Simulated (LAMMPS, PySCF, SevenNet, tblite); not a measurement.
**How well does each level of theory give the bulk modulus of rock-salt NaCl?**

Reference value: 27.6 GPa (measured, 0 K value with the zero-point phonon effect removed; as tabulated in Mejia-Rodriguez and Trickey (2018), arXiv:1807.09216).

Problem. What do ionic model joung2008, GFN1-xTB, SevenNet-l3i5, PBE, PBE0, Hartree–Fock, MP2 give, and how far is each from the reference?

Solution. 
```csv
level (code),value (GPa),cell (Å³/atom),error (%)
"ionic model joung2008 (rigid ions, set for SPC/E water, LAMMPS)",41.2,23.40,+49
GFN1-xTB (tblite),21.1,19.98,-24
SevenNet-l3i5,24.7,23.04,-10.5
PBE (PySCF),23.7 ± 0.7,23.13,-14.1
PBE0 (PySCF),25.2 ± 0.8,22.65,-8.7
Hartree–Fock (PySCF),23.0 ± 0.7,23.85,-16.7
MP2 (PySCF),25.9 ± 0.9,22.20,-6.2
```

Leaving aside ionic model joung2008 (such potentials are often fitted to it): Closest of the ranked levels by central value: MP2 (-6.2 %), but its bar overlaps that of PBE0 (-8.7 %), so the order of these two is not settled. Among them GFN1-xTB (-24 %) misses by most. All 6 levels lie below the reference.

A ± on a computed value is a rough bar: the spread of its extrapolation, a floor set from checks against published values, or a statistical error. GFN1-xTB: the method was fitted mainly to molecules. GFN1-xTB: the run uses a supercell at the zone centre in place of a k mesh. MP2: the Na 2s and 2p electrons are left out of the correlation, and the bar does not cover what that changes. Each level is taken at its own relaxed cell.

Empirical potentials (ionic model joung2008) are fitted to chosen data: where that held the value shown, agreement is built in, and what lay outside the fit can be far off. Machine-learned potentials (SevenNet-l3i5) are trained on DFT data: a solid inside that data is no test of them.

Differences are worked out from the printed values.
